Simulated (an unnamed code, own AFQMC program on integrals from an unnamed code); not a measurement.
# NHO (singlet): AFQMC on the coupled-cluster ladder at distance N1–O2 = 2.614 Å, cc-pVDZ, part 2 of 2

unnamed code, Gaussian basis, and an in-house AFQMC program on its integrals; all values are calculated; cc-pVDZ, frozen cores.

**12. UHF**

File in.yaml:

```yaml
crystal:
  periodic: [false, false, false]
  atoms:
    - {symbol: N, position_ang: [0.000000, -0.257877, 1.312637]}
    - {symbol: O, position_ang: [0.000000, 0.183175, -1.263886]}
    - {symbol: H, position_ang: [0.000000, 0.675947, 1.821238]}
basis:
  gaussian: {orbitals: cc-pVDZ}
magnetization: {spin_polarized: true, initial_magnetization: 0}
hamiltonian: {xc: hf}
output: {orbitals: {seedname: orbitals}}
```

Launch:

```console
dft run in.yaml --threads 1 --pin off --events-out ev --progress --plain --max-ram 1382MiB
```

Standard output, cut to the lines that bear on the results:

```text
Functional definition: HF
  name "HF"
  cite "Fock, Z. Phys. 61, 126 (1930) doi:10.1007/BF01340294"
  parent pbe
[...]
314 factors; integrals over basis functions are off by at most 4.7e-4 eV
[...]
mean field -3530.89533482 eV, -129.7580102279 hartree, gradient 1.4e-6 eV, S^2 2.003571; 11 other end points of the search recorded, 0 dependent functions left out
reference -3530.89533482 eV, -129.7580102279 hartree; 8, 8 occupied and 25, 25 virtual orbitals, 314 factors
Total energy: -3530.89533482 eV, -129.7580102279 hartree
```

Wall time 1.2 s (1 thread of Arm Neoverse V1, shared host).

From the report: ⟨S²⟩ of the determinant 2.004 (pure singlet: 0.00). The determinant is far from a pure spin state, so its energy mixes those of several spin states (harmless only where they are near-degenerate, as at dissociation).

**13. CCSD(T) on UHF**

in.yaml: that of step 12 with these lines changed.

```diff
@@ -9,3 +9,2 @@
 magnetization: {spin_polarized: true, initial_magnetization: 0}
-hamiltonian: {xc: hf}
-output: {orbitals: {seedname: orbitals}}
+correlation: {method: ccsd_t, electrons: outside_noble_gas, hamiltonian_folder: ham}
```

Same command.

Standard output, cut to the lines that bear on the results:

```text
Functional definition: HF
  name "HF"
  cite "Fock, Z. Phys. 61, 126 (1930) doi:10.1007/BF01340294"
  parent pbe
[...]
314 factors; integrals over basis functions are off by at most 4.7e-4 eV
[...]
mean field -3530.89533482 eV, -129.7580102279 hartree, gradient 1.4e-6 eV, S^2 2.003571; 20 other end points of the search recorded, 0 dependent functions left out
determinant -3530.89533482 eV, -129.7580102279 hartree, with singles and doubles -3537.50756602 eV, -130.0010052425 hartree
determinant -3530.88838998 eV, -129.7577550097 hartree, with singles and doubles -3537.50081512 eV, -130.0007571513 hartree
determinant -3530.73518730 eV, -129.7521249151 hartree, with singles and doubles -3537.33384270 eV, -129.9946210281 hartree
determinant -3529.01220866 eV, -129.6888066178 hartree, with singles and doubles -3536.17135891 eV, -129.9519005369 hartree
[...]
determinant -3524.75776792 eV, -129.5324588043 hartree, with singles and doubles -3532.92270126 eV, -129.8325145703 hartree
determinant -3530.89533482 eV, -129.7580102279 hartree, with singles and doubles -3537.50927419 eV, -130.0010680164 hartree
determinant -3530.88838998 eV, -129.7577550097 hartree, with singles and doubles -3537.50246859 eV, -130.0008179154 hartree
determinant -3530.73518730 eV, -129.7521249151 hartree, with singles and doubles -3537.33426192 eV, -129.9946364341 hartree
2 core orbitals not correlated: weight in the atoms' cores, before any rotation towards them, 1.000 or more for the frozen orbitals, at most 0.000 for the correlated occupied ones
reference -3530.89533482 eV, -129.7580102279 hartree; 6, 6 occupied and 25, 25 virtual orbitals, 314 factors
second order -5.65465644 eV of doubles, -0.00000000 eV of singles
cycle   1  -6.61393852 eV  change    8.4e-7 eV  update   6.8e-6
perturbative correction -0.06951505 eV, -0.0025546308 hartree
Total energy: -3537.57878839 eV, -130.0036226162 hartree
```

Run time: 8 s. Hardware: 1 thread of Arm Neoverse V1, shared host.

From the report: ⟨S²⟩ of the determinant 2.004 (pure singlet: 0.00); correlation -6.6835 eV; T1 0.011; largest double amplitude 0.05. The determinant is far from a pure spin state, so its energy mixes those of several spin states (harmless only where they are near-degenerate, as at dissociation).

This run also writes the integrals to the folder ham.

**14. CCSDT(Q) on UHF**

in.yaml: that of step 13 with these lines changed.

```diff
@@ -9,2 +9,2 @@
 magnetization: {spin_polarized: true, initial_magnetization: 0}
-correlation: {method: ccsd_t, electrons: outside_noble_gas, hamiltonian_folder: ham}
+correlation: {method: ccsdt_q, electrons: outside_noble_gas}
```

Launched as before.

Standard output, cut to the lines that bear on the results:

```text
Functional definition: HF
  name "HF"
  cite "Fock, Z. Phys. 61, 126 (1930) doi:10.1007/BF01340294"
  parent pbe
[...]
529 factors; integrals over basis functions are off by at most 1.9e-7 eV
[...]
mean field -3530.89534639 eV, -129.7580106530 hartree, gradient 1.4e-6 eV, S^2 2.003571; 20 other end points of the search recorded, 0 dependent functions left out
determinant -3530.89534639 eV, -129.7580106530 hartree, with singles and doubles -3537.50757646 eV, -130.0010056261 hartree
determinant -3530.88840305 eV, -129.7577554898 hartree, with singles and doubles -3537.50082712 eV, -130.0007575924 hartree
determinant -3530.73519836 eV, -129.7521253216 hartree, with singles and doubles -3537.33385332 eV, -129.9946214185 hartree
determinant -3529.01222223 eV, -129.6888071166 hartree, with singles and doubles -3536.17137314 eV, -129.9519010599 hartree
[...]
determinant -3530.89534639 eV, -129.7580106530 hartree, with singles and doubles -3537.50928480 eV, -130.0010684066 hartree
determinant -3530.88840305 eV, -129.7577554898 hartree, with singles and doubles -3537.50248065 eV, -130.0008183585 hartree
determinant -3530.73519836 eV, -129.7521253216 hartree, with singles and doubles -3537.33427259 eV, -129.9946368262 hartree
2 core orbitals not correlated: weight in the atoms' cores, before any rotation towards them, 1.000 or more for the frozen orbitals, at most 0.000 for the correlated occupied ones
reference -3530.89534639 eV, -129.7580106530 hartree; 6, 6 occupied and 25, 25 virtual orbitals, 529 factors
second order -5.65466629 eV of doubles, -0.00000000 eV of singles
cycle   1  -6.38723376 eV  change   -7.3e-1 eV  update   4.7e-2
[...]
cycle 123  -6.71193881 eV  change   -6.0e-7 eV  update   2.4e-7
perturbative correction -0.01214175 eV, -0.0004462012 hartree
Total energy: -3537.61942695 eV, -130.0051160559 hartree
```

Wall time 53 s (1 thread of Arm Neoverse V1, shared host); peak memory 0.27 GiB.

From the report: ⟨S²⟩ of the determinant 2.004 (pure singlet: 0.00); correlation -6.7241 eV; T1 0.019; largest double amplitude 0.16. The determinant is far from a pure spin state, so its energy mixes those of several spin states (harmless only where they are near-degenerate, as at dissociation).

**15. Phaseless AFQMC, CISD trial on UHF**

It reads the integrals that the CCSD(T) run on this determinant wrote.

Launch:

```console
afqmc ham --method phaseless --trial cisd --walkers 60 --populations 1 --least-time 40 --time-step 0.005 --steps-per-block 50 --equilibration-blocks 40 --max-blocks 300 --target-error 0.00084 --factor-cut 1e-05 --start spin_pure --seed 8273 --release-times 0.24,0.51,0.99,1.62,2.4 --release-step 0.03 --release-every 4 --taylor-order 6
```

Standard output:

```text
orbitals 31  electrons 6 6  factors 203 of 314
reference energy -129.75801023 Eh
CCSD correlation -0.24305752 Eh in 29 cycles, weight of the determinant in the CISD state 0.9261
energy of the start -129.988573 Eh
 block  time / (1/Eh)  mean weight  energy / Eh
     1     0.250  0.9971  -129.996898
     2     0.500  1.0015  -130.001807
     3     0.750  0.9986  -130.003077
     4     1.000  0.9998  -130.007261
     5     1.250  1.0005  -130.003964
     6     1.500  1.0001  -130.002228
     7     1.750  1.0024  -130.003264
     8     2.000  0.9981  -130.004302
     9     2.250  0.9982  -130.007735
    10     2.500  0.9984  -130.003265
    11     2.750  0.9992  -130.004147
    16     4.000  0.9977  -130.003943
    21     5.250  0.9974  -130.005045
    26     6.500  0.9988  -130.004909
    31     7.750  1.0009  -130.008356
    36     9.000  1.0059  -130.003625
    41    10.250  1.0016  -130.003679
    46    11.500  1.0076  -130.005632
    51    12.750  0.9981  -130.002166
    56    14.000  0.9988  -130.004465
    61    15.250  1.0015  -130.010883
    66    16.500  0.9981  -130.006873
    71    17.750  1.0009  -130.005418
    76    19.000  1.0041  -130.002580
    81    20.250  1.0029  -130.010047
    86    21.500  1.0009  -130.003025
    91    22.750  1.0050  -130.007467
    96    24.000  1.0018  -130.007104
   101    25.250  0.9898  -130.006206
   106    26.500  1.0010  -130.003797
   111    27.750  1.0002  -130.005681
   116    29.000  1.0041  -130.007949
   121    30.250  0.9982  -130.007254
   126    31.500  0.9983  -130.010122
   131    32.750  0.9964  -130.005376
   136    34.000  0.9998  -130.006392
   141    35.250  0.9990  -130.001295
   146    36.500  0.9978  -130.007335
   151    37.750  1.0006  -130.004604
   156    39.000  1.0028  -130.004618
   161    40.250  0.9976  -130.004438
   166    41.500  1.0016  -130.006764
   171    42.750  1.0006  -130.000411
   176    44.000  0.9957  -129.999439
   181    45.250  0.9999  -130.007764
   186    46.500  1.0017  -130.010629
   191    47.750  1.0023  -130.011424
   196    49.000  1.0017  -130.006972
blocks merged  error / Eh  count
     1  0.000281  160
     2  0.000315  80
     4  0.000380  40
     8  0.000410  20
    16  0.000496  10
released: time / (1/Eh)  energy / Eh  error  mean overlap
  0.24  -130.006751  0.000474  1.0061
  0.51  -130.006515  0.000492  1.0073
  0.99  -130.006224  0.000487  1.0023
  1.62  -130.006672  0.000886  0.9844
  2.40  -130.005986  0.000851  1.0327
energy -130.006893 +/- 0.000410 Eh
```

Hardware: 1 thread of Arm Neoverse V1, shared host.

Energy -3537.6678 ± 0.0112 eV. Caveats: constraint bias not in the error. The error still grows with block length (0.0103 to 0.0135 eV), so the bar may be too small.

**16. Phaseless AFQMC, single-determinant trial on UHF**

It reads the integrals that the CCSD(T) run on this determinant wrote.

Launch:

```console
afqmc ham --method phaseless --trial hf --walkers 120 --populations 1 --least-time 40 --time-step 0.005 --steps-per-block 20 --equilibration-blocks 160 --max-blocks 600 --target-error 0.00252 --factor-cut 1e-05 --start spin_pure --seed 543 --taylor-order 6
```

Standard output:

```text
orbitals 31  electrons 6 6  factors 203 of 314
reference energy -129.75801023 Eh
CCSD correlation -0.24305752 Eh in 29 cycles, weight of the determinant in the CISD state 0.9261
energy of the start -129.761446 Eh
 block  time / (1/Eh)  mean weight  energy / Eh
     1     0.100  1.0028  -129.834597
     2     0.200  1.0017  -129.890937
     3     0.300  0.9998  -129.915789
     4     0.400  1.0031  -129.941903
     5     0.500  0.9991  -129.949347
     6     0.600  0.9987  -129.966881
     7     0.700  0.9998  -129.987597
     8     0.800  0.9985  -129.980015
     9     0.900  1.0019  -129.997011
    10     1.000  1.0012  -129.993208
    15     1.500  1.0010  -130.013492
    29     2.900  0.9995  -130.067228
    43     4.300  0.9992  -130.018974
    57     5.700  1.0006  -130.002009
    71     7.100  0.9941  -129.956342
    85     8.500  0.9984  -130.033190
    99     9.900  0.9990  -129.998565
   113    11.300  0.9994  -129.990068
   127    12.700  0.9998  -130.018827
   141    14.100  1.0009  -129.997310
   155    15.500  1.0008  -129.991831
   169    16.900  1.0006  -129.985211
   183    18.300  1.0023  -130.008062
   197    19.700  0.9999  -129.972259
   211    21.100  0.9997  -129.977703
   225    22.500  1.0026  -130.013348
   239    23.900  1.0028  -130.049075
   253    25.300  0.9989  -130.015528
   267    26.700  0.9991  -129.993206
   281    28.100  0.9989  -130.018706
   295    29.500  0.9990  -129.989548
   309    30.900  0.9954  -129.994779
   323    32.300  0.9997  -129.964367
   337    33.700  0.9994  -129.988577
   351    35.100  1.0009  -130.013432
   365    36.500  1.0032  -130.005065
   379    37.900  1.0002  -129.987560
   393    39.300  1.0007  -130.037435
   407    40.700  1.0001  -129.997264
   421    42.100  1.0007  -129.981397
   435    43.500  0.9982  -129.975582
   449    44.900  0.9980  -130.005964
   463    46.300  0.9983  -130.000672
   477    47.700  1.0015  -130.001246
   491    49.100  1.0005  -129.982695
   505    50.500  1.0001  -130.017463
   519    51.900  1.0021  -129.998239
   533    53.300  1.0027  -129.983776
   547    54.700  1.0016  -130.020116
blocks merged  error / Eh  count
     1  0.000898  400
     2  0.001171  200
     4  0.001486  100
     8  0.001896  50
    16  0.001968  25
    32  0.002005  12
energy -130.003944 +/- 0.001968 Eh
```

Energy -3537.5875 ± 0.0536 eV. Caveats: constraint bias not in the error.

**17. All levels side by side**

On the UHF determinant, counted from CCSDT(Q) (a yardstick, not exact):

```csv
level,energy (eV),from CCSDT(Q) (meV),statistical error (meV)
HF,-3530.8953,+6724.1,
MP2,-3536.5500,+1069.4,
CCSD,-3537.5093,+110.2,
CCSD(T),-3537.5788,+40.6,
CCSDT(Q),-3537.6194,0.0,
"Phaseless AFQMC, CISD trial, step 0.005, 60 walkers",-3537.6678,-48.4,11.2
"Phaseless AFQMC, single-determinant trial, step 0.005, 120 walkers",-3537.5875,+31.9,53.6
```

The functionals' totals stand on their own zeros and serve differences with other points: PBE -3541.329 eV; r2SCAN -3543.840 eV; PBE0 -3541.796 eV; B3LYP -3545.593 eV; wB97M-V -3544.420 eV; B2PLYP -3542.651 eV.

**18. What came out**

What follows sums up all 2 parts.

| quantity | value |
| --- | --- |
| CCSD(T) on UHF from CCSDT(Q) | +40.6 meV |
| Phaseless AFQMC, CISD trial on UHF from CCSDT(Q) | -48.4 ± 11.2 meV |
| Phaseless AFQMC, single-determinant trial on UHF from CCSDT(Q) | +31.9 ± 53.6 meV |

What this shows: On UHF the phaseless walk with the CISD trial lies -48.4 meV from CCSDT(Q), 4 times its error bar. Error bars are statistical and leave out the constraint, the time step and what remains of the start.
